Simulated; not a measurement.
# AlHO (singlet): wB97M-V, B2PLYP, RKS PBE0 over a scan of the distance Al1–H3, 6-31G

How well do these functionals follow the top wave-function level for AlHO (singlet) over a scan of the distance Al1–H3?

Computed with an electronic-structure code, Gaussian basis. Level: 6-31G, all electrons in the functionals, frozen cores in the correlation of double hybrids and RPA.

Plan: wB97M-V, B2PLYP, RKS PBE0, at 1.245 Å; 1.417 Å; 1.568 Å; 1.741 Å; 1.916 Å; 2.134 Å; 2.522 Å; 2.973 Å; 3.390 Å; 4.168 Å; 5.280 Å (not every functional at every point).

24 further runs of the same task are left out: 6 for a known fault of the program, 2 for a mislabelled method, 9 that didn't finish, 7 set aside as unsound or not needed.

## Step 1: What is computed

The geometry derives from a PBE0/def2-TZVP stationary point (not a proven minimum). One bond is set to the value named and the two fragments are kept rigid.

3 atoms, charge 0, spin multiplicity 1.

Atoms are counted from 1 here; the program's logs count them from 0.

Bond lengths: Al1–O2 1.594 Å, Al1–H3 1.568 Å. Angles: O2–Al1–H3 180.0°.

No dispersion term is added; wB97M-V holds VV10 nonlocal correlation.

The geometry shown and the zero of energy belong to the point 1.568 Å. The yardstick, FCI, and other wave-function levels (R restricted, U unrestricted, valence and pair active spaces) come from earlier runs.

## Step 2: wB97M-V, 1.245 Å

Input file in.yaml:

```yaml
crystal:
  periodic: [false, false, false]
  atoms:
    - {symbol: Al, position_ang: [0.000000, 0.000000, 0.116249]}
    - {symbol: O, position_ang: [0.000000, 0.000000, -1.477499]}
    - {symbol: H, position_ang: [0.000000, 0.000000, 1.361249]}
basis:
  gaussian: {orbitals: 6-31G}
hamiltonian: {xc: {name: wB97M-V}}
output: {orbitals: {seedname: orbitals}}
```

Started as:

```bash
$ dft run in.yaml --threads 1 --pin off --events-out ev --progress --plain --max-ram 2393MiB
```

Output, cut to the lines that bear on the results:

```text
Functional definition: wB97M-V
  name "wB97M-V"
  cite "Mardirossian & Head-Gordon, J. Chem. Phys. 144, 214110 (2016) doi:10.1063/1.4952647"
  cite "Becke, J. Chem. Phys. 107, 8554 (1997) doi:10.1063/1.475007"
  cite "Vydrov & Van Voorhis, J. Chem. Phys. 133, 244103 (2010) doi:10.1063/1.3521275"
  # Of w^i u^j: cxij and so on, Table III.
[...]
  gx(w, u) = 1 - cx + cx01*u + cx10*w
  gss(w, u) = css00 + css04*u^4 + css10*w + css20*w^2 + css43*w^4*u^3
  gos(w, u) = cos00 + cos10*w + (cos20 + cos21*u)*w^2 + (cos60 + cos61*u)*w^6
[...]
      + integral(e_c_pw_mod_opposite_spin*gos(b97_w_opposite, b97_u_opposite)) + vv10(b, c)
248 factors; integrals over basis functions are off by at most 1.2e-4 eV
121 factors; integrals over basis functions are off by at most 3.0e-6 eV
[...]
mean field -8655.40715215 eV, -318.0803459960 hartree, gradient 1.6e-5 eV, S^2 0.000000; 0 other end points of the search recorded, 0 dependent functions left out
reference -8655.40719774 eV, -318.0803476713 hartree; 11, 11 occupied and 13, 13 virtual orbitals, 248 factors
Total energy: -8655.40719774 eV, -318.0803476713 hartree
```

It took 2 s on 1 thread of Arm Neoverse V1, shared host.

## Step 3: wB97M-V, 1.417 Å

Input file in.yaml:

```yaml
crystal:
  periodic: [false, false, false]
  atoms:
    - {symbol: Al, position_ang: [0.000000, 0.000000, 0.058916]}
    - {symbol: O, position_ang: [0.000000, 0.000000, -1.534832]}
    - {symbol: H, position_ang: [0.000000, 0.000000, 1.475916]}
basis:
  gaussian: {orbitals: 6-31G}
hamiltonian: {xc: {name: wB97M-V}}
output: {forces: true, orbitals: {seedname: orbitals}}
```

Launched as before.

Output, cut to the lines that bear on the results:

```text
Functional definition: wB97M-V
  name "wB97M-V"
  cite "Mardirossian & Head-Gordon, J. Chem. Phys. 144, 214110 (2016) doi:10.1063/1.4952647"
  cite "Becke, J. Chem. Phys. 107, 8554 (1997) doi:10.1063/1.475007"
  cite "Vydrov & Van Voorhis, J. Chem. Phys. 133, 244103 (2010) doi:10.1063/1.3521275"
  # Of w^i u^j: cxij and so on, Table III.
[...]
  gx(w, u) = 1 - cx + cx01*u + cx10*w
[...]
reference -8656.40326828 eV, -318.1169525885 hartree; 11, 11 occupied and 13, 13 virtual orbitals, 248 factors
Total energy: -8656.40326828 eV, -318.1169525885 hartree
Atom 0 at     0.000000     0.000000     0.058916 Å, force    -0.000000     0.000000    -0.547393 eV/Å
Atom 1 at     0.000000     0.000000    -1.534832 Å, force    -0.000000     0.000000    -2.447158 eV/Å
Atom 2 at     0.000000     0.000000     1.475916 Å, force     0.000000    -0.000000     2.994551 eV/Å
Dipole moment:     0.000000     0.000000     0.958278 e Å
```

Run time: 2.3 s. Hardware: 1 thread of Arm Neoverse V1, shared host.

## Step 4: wB97M-V, 1.568 Å

Input file in.yaml:

```yaml
crystal:
  periodic: [false, false, false]
  atoms:
    - {symbol: Al, position_ang: [0.000000, 0.000000, 0.008471]}
    - {symbol: O, position_ang: [0.000000, 0.000000, -1.585277]}
    - {symbol: H, position_ang: [0.000000, 0.000000, 1.576806]}
basis:
  gaussian: {orbitals: 6-31G}
hamiltonian: {xc: {name: wB97M-V}}
output: {orbitals: {seedname: orbitals}}
```

The command is unchanged.

Output, cut to the lines that bear on the results:

```text
Functional definition: wB97M-V
  name "wB97M-V"
  cite "Mardirossian & Head-Gordon, J. Chem. Phys. 144, 214110 (2016) doi:10.1063/1.4952647"
  cite "Becke, J. Chem. Phys. 107, 8554 (1997) doi:10.1063/1.475007"
  cite "Vydrov & Van Voorhis, J. Chem. Phys. 133, 244103 (2010) doi:10.1063/1.3521275"
  # Of w^i u^j: cxij and so on, Table III.
[...]
  gx(w, u) = 1 - cx + cx01*u + cx10*w
[...]
248 factors; integrals over basis functions are off by at most 1.1e-4 eV
121 factors; integrals over basis functions are off by at most 2.5e-6 eV
[...]
mean field -8656.60866291 eV, -318.1245007018 hartree, gradient 2.7e-5 eV, S^2 0.000000; 0 other end points of the search recorded, 0 dependent functions left out
reference -8656.60870813 eV, -318.1245023638 hartree; 11, 11 occupied and 13, 13 virtual orbitals, 248 factors
Total energy: -8656.60870813 eV, -318.1245023638 hartree
```

It took 2 s on 1 thread of Arm Neoverse V1, shared host.

## Step 5: wB97M-V, 1.741 Å

Input file in.yaml:

```yaml
crystal:
  periodic: [false, false, false]
  atoms:
    - {symbol: Al, position_ang: [0.000000, 0.000000, -0.049084]}
    - {symbol: O, position_ang: [0.000000, 0.000000, -1.642832]}
    - {symbol: H, position_ang: [0.000000, 0.000000, 1.691916]}
basis:
  gaussian: {orbitals: 6-31G}
hamiltonian: {xc: {name: wB97M-V}}
output: {forces: true, orbitals: {seedname: orbitals}}
```

The command is unchanged.

Output, cut to the lines that bear on the results:

```text
Functional definition: wB97M-V
  name "wB97M-V"
  cite "Mardirossian & Head-Gordon, J. Chem. Phys. 144, 214110 (2016) doi:10.1063/1.4952647"
  cite "Becke, J. Chem. Phys. 107, 8554 (1997) doi:10.1063/1.475007"
  cite "Vydrov & Van Voorhis, J. Chem. Phys. 133, 244103 (2010) doi:10.1063/1.3521275"
  # Of w^i u^j: cxij and so on, Table III.
[...]
  gx(w, u) = 1 - cx + cx01*u + cx10*w
[...]
reference -8656.43414067 eV, -318.1180871276 hartree; 11, 11 occupied and 13, 13 virtual orbitals, 248 factors
Total energy: -8656.43414067 eV, -318.1180871276 hartree
Atom 0 at     0.000000     0.000000    -0.049084 Å, force    -0.000000     0.000000     4.309268 eV/Å
Atom 1 at     0.000000     0.000000    -1.642832 Å, force    -0.000000    -0.000000    -2.492999 eV/Å
Atom 2 at     0.000000     0.000000     1.691916 Å, force     0.000000    -0.000000    -1.816269 eV/Å
Dipole moment:     0.000000    -0.000000     0.893230 e Å
```

Run time: 2.3 s. Hardware: 1 thread of Arm Neoverse V1, shared host.

From 1.568 Å: +0.175 eV.

## Step 6: wB97M-V, 1.916 Å

Input file in.yaml:

```yaml
crystal:
  periodic: [false, false, false]
  atoms:
    - {symbol: Al, position_ang: [0.000000, 0.000000, -0.107417]}
    - {symbol: O, position_ang: [0.000000, 0.000000, -1.701165]}
    - {symbol: H, position_ang: [0.000000, 0.000000, 1.808583]}
basis:
  gaussian: {orbitals: 6-31G}
hamiltonian: {xc: {name: wB97M-V}}
output: {orbitals: {seedname: orbitals}}
```

Same command.

Output, cut to the lines that bear on the results:

```text
Functional definition: wB97M-V
  name "wB97M-V"
  cite "Mardirossian & Head-Gordon, J. Chem. Phys. 144, 214110 (2016) doi:10.1063/1.4952647"
  cite "Becke, J. Chem. Phys. 107, 8554 (1997) doi:10.1063/1.475007"
  cite "Vydrov & Van Voorhis, J. Chem. Phys. 133, 244103 (2010) doi:10.1063/1.3521275"
  # Of w^i u^j: cxij and so on, Table III.
[...]
  gx(w, u) = 1 - cx + cx01*u + cx10*w
[...]
248 factors; integrals over basis functions are off by at most 1.1e-4 eV
121 factors; integrals over basis functions are off by at most 3.9e-6 eV
[...]
mean field -8656.02998070 eV, -318.1032345227 hartree, gradient 8.2e-5 eV, S^2 0.000000; 0 other end points of the search recorded, 0 dependent functions left out
reference -8656.03002548 eV, -318.1032361686 hartree; 11, 11 occupied and 13, 13 virtual orbitals, 248 factors
Total energy: -8656.03002548 eV, -318.1032361686 hartree
```

Run time: 1.8 s. Hardware: 1 thread of Arm Neoverse V1, shared host.

From 1.568 Å: +0.579 eV.

## Step 7: wB97M-V, 2.134 Å

Input file in.yaml:

```yaml
crystal:
  periodic: [false, false, false]
  atoms:
    - {symbol: Al, position_ang: [0.000000, 0.000000, -0.180084]}
    - {symbol: O, position_ang: [0.000000, 0.000000, -1.773832]}
    - {symbol: H, position_ang: [0.000000, 0.000000, 1.953916]}
basis:
  gaussian: {orbitals: 6-31G}
magnetization: {spin_polarized: true, initial_magnetization: 0}
hamiltonian: {xc: {name: wB97M-V}}
output: {forces: true, orbitals: {seedname: orbitals}}
```

Same command.

Output, cut to the lines that bear on the results:

```text
Functional definition: wB97M-V
  name "wB97M-V"
  cite "Mardirossian & Head-Gordon, J. Chem. Phys. 144, 214110 (2016) doi:10.1063/1.4952647"
  cite "Becke, J. Chem. Phys. 107, 8554 (1997) doi:10.1063/1.475007"
  cite "Vydrov & Van Voorhis, J. Chem. Phys. 133, 244103 (2010) doi:10.1063/1.3521275"
  # Of w^i u^j: cxij and so on, Table III.
[...]
  gx(w, u) = 1 - cx + cx01*u + cx10*w
[...]
reference -8655.39717056 eV, -318.0799791792 hartree; 11, 11 occupied and 13, 13 virtual orbitals, 248 factors
Total energy: -8655.39717056 eV, -318.0799791792 hartree
Atom 0 at     0.000000     0.000000    -0.180084 Å, force     0.000000    -0.000000     5.585526 eV/Å
Atom 1 at     0.000000     0.000000    -1.773832 Å, force    -0.000000    -0.000000    -2.557204 eV/Å
Atom 2 at     0.000000     0.000000     1.953916 Å, force    -0.000000     0.000000    -3.028322 eV/Å
Dipole moment:     0.000000     0.000000     0.802728 e Å
```

It took 4.7 s on 1 thread of Arm Neoverse V1, shared host.

From the report: ⟨S²⟩ of the determinant 0.000 (pure singlet: 0.00).

From 1.568 Å: +1.212 eV.

## Step 8: wB97M-V, 2.522 Å

Input file in.yaml:

```yaml
crystal:
  periodic: [false, false, false]
  atoms:
    - {symbol: Al, position_ang: [0.000000, 0.000000, -0.309417]}
    - {symbol: O, position_ang: [0.000000, 0.000000, -1.903165]}
    - {symbol: H, position_ang: [0.000000, 0.000000, 2.212583]}
basis:
  gaussian: {orbitals: 6-31G}
magnetization: {spin_polarized: true, initial_magnetization: 0}
hamiltonian: {xc: {name: wB97M-V}}
output: {forces: true, orbitals: {seedname: orbitals}}
```

The command is unchanged.

Output:

```text
Functional definition: wB97M-V
  name "wB97M-V"
  cite "Mardirossian & Head-Gordon, J. Chem. Phys. 144, 214110 (2016) doi:10.1063/1.4952647"
  cite "Becke, J. Chem. Phys. 107, 8554 (1997) doi:10.1063/1.475007"
  cite "Vydrov & Van Voorhis, J. Chem. Phys. 133, 244103 (2010) doi:10.1063/1.3521275"
  # Of w^i u^j: cxij and so on, Table III.
  parameter omega = 0.3/bohr
  parameter cx = 0.15
  parameter cx01 = 1.007
  parameter cx10 = 0.259
  parameter css00 = 0.443
  parameter css04 = -1.437
  parameter css10 = -4.535
  parameter css20 = -3.390
  parameter css43 = 4.278
  parameter cos00 = 1.000
  parameter cos10 = 1.358
  parameter cos20 = 2.924
  parameter cos21 = -8.812
  parameter cos60 = -1.390
  parameter cos61 = 9.142
  parameter b = 6.0
  parameter c = 0.01
  gx(w, u) = 1 - cx + cx01*u + cx10*w
  gss(w, u) = css00 + css04*u^4 + css10*w + css20*w^2 + css43*w^4*u^3
  gos(w, u) = cos00 + cos10*w + (cos20 + cos21*u)*w^2 + (cos60 + cos61*u)*w^6
  exchange = spin_sum(e_x_unif_sr(omega)*gx(b97_w, b97_u_x)) + cx*exact_x_sr(omega) + exact_x_lr(omega)
  correlation = spin_sum(e_c_pw_mod_same_spin*gss(b97_w, b97_u_same))
      + integral(e_c_pw_mod_opposite_spin*gos(b97_w_opposite, b97_u_opposite)) + vv10(b, c)
248 factors; integrals over basis functions are off by at most 1.3e-4 eV
121 factors; integrals over basis functions are off by at most 7.0e-6 eV
mean field evaluation 1: about -8643.1761 eV, gradient 4.7e1 eV
mean field evaluation 2: about -8518.8032 eV, gradient 1.3e2 eV
mean field evaluation 4: about -8654.2197 eV, gradient 9.6e-1 eV
mean field evaluation 8: about -8654.2454 eV, gradient 6.4e-2 eV
mean field evaluation 16: about -8654.2454 eV, gradient 1.5e-5 eV
mean field evaluation 32: about -8654.2414 eV, gradient 4.5e-1 eV
mean field -8654.26443013 eV, -318.0383517363 hartree, gradient 2.1e-5 eV, S^2 0.200442; 3 other end points of the search recorded, 0 dependent functions left out
the calculation of the forces begins
reference -8654.26447382 eV, -318.0383533416 hartree; 11, 11 occupied and 13, 13 virtual orbitals, 248 factors
Total energy: -8654.26447382 eV, -318.0383533416 hartree
Atom 0 at     0.000000     0.000000    -0.309417 Å, force     0.000000    -0.000000     5.142721 eV/Å
Atom 1 at     0.000000     0.000000    -1.903165 Å, force    -0.000000     0.000000    -2.773119 eV/Å
Atom 2 at     0.000000     0.000000     2.212583 Å, force    -0.000000     0.000000    -2.369602 eV/Å
Dipole moment:    -0.000000     0.000000     0.774466 e Å
```

Run time: 10 s. Hardware: 1 thread of Arm Neoverse V1, shared host.

From the report: ⟨S²⟩ of the determinant 0.200 (pure singlet: 0.00).

From 1.568 Å: +2.344 eV.

## Step 9: wB97M-V, 2.973 Å

Input file in.yaml:

```yaml
crystal:
  periodic: [false, false, false]
  atoms:
    - {symbol: Al, position_ang: [0.000000, 0.000000, -0.459751]}
    - {symbol: O, position_ang: [0.000000, 0.000000, -2.053499]}
    - {symbol: H, position_ang: [0.000000, 0.000000, 2.513249]}
basis:
  gaussian: {orbitals: 6-31G}
magnetization: {spin_polarized: true, initial_magnetization: 0}
hamiltonian: {xc: {name: wB97M-V}}
output: {orbitals: {seedname: orbitals}}
```

Launched as before.

Output, cut to the lines that bear on the results:

```text
Functional definition: wB97M-V
  name "wB97M-V"
  cite "Mardirossian & Head-Gordon, J. Chem. Phys. 144, 214110 (2016) doi:10.1063/1.4952647"
  cite "Becke, J. Chem. Phys. 107, 8554 (1997) doi:10.1063/1.475007"
  cite "Vydrov & Van Voorhis, J. Chem. Phys. 133, 244103 (2010) doi:10.1063/1.3521275"
  # Of w^i u^j: cxij and so on, Table III.
[...]
  gx(w, u) = 1 - cx + cx01*u + cx10*w
[...]
248 factors; integrals over basis functions are off by at most 1.8e-4 eV
121 factors; integrals over basis functions are off by at most 1.4e-5 eV
[...]
mean field -8653.65948867 eV, -318.0161205475 hartree, gradient 1.9e-5 eV, S^2 0.801485; 4 other end points of the search recorded, 0 dependent functions left out
reference -8653.65953197 eV, -318.0161221390 hartree; 11, 11 occupied and 13, 13 virtual orbitals, 248 factors
Total energy: -8653.65953197 eV, -318.0161221390 hartree
```

Run time: 12 s. Hardware: 1 thread of Arm Neoverse V1, shared host.

From the report: ⟨S²⟩ of the determinant 0.801 (pure singlet: 0.00). The determinant is far from a pure spin state, so its energy mixes those of several spin states (harmless only where they are near-degenerate, as at dissociation).

From 1.568 Å: +2.949 eV.

(Part 1 of 3 ends here.)
